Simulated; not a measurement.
In PBEsol (plane waves, PAW), TiAl₃ in the tetragonal phase (I4/mmm; Al on 2b, Al on 4d, Ti on 2a) relaxes to a = 3.816 Å, c = 8.554 Å. Al on 2b has 12 nearest neighbours from 2.70 Å (cuboctahedral); Al on 4d has 12 nearest neighbours from 2.70 Å (cuboctahedral). Its formation energy from the elements is -0.40 eV/atom, with no fitted shifts.

Electronic character: metallic (no gap).

The bulk modulus is 111 GPa. The relaxed-ion elastic constants in GPa are C11 = 202, C12 = 90.1, C13 = 47.8, C33 = 228, C44 = 98.8, C66 = 136. The elastic constants imply a Debye temperature near 682 K.

Measured, for comparison: ΔH_f (eV/atom) -0.38 [room temperature; 298 K; as given in Amanda Wang, Ryan Kingsbury, Matthew McDermott et al., Scientific Reports (2021), doi:10.1038/s41598-021-94550-5] against -0.40. The calculation is for a static lattice.

The cell was relaxed with PBEsol under the symmetry of its start. No spin polarisation was allowed. As this level gives no gap, shear constants depend on the k-mesh and smearing (Fermi–Dirac, 0.1 eV here). Axis ratios of metals converge slowly with the k-mesh, so a and c are less sure than the volume. The references are the lowest solids computed at this level, not always the standard phases.

Potentials: the later of the program's two PAW sets.
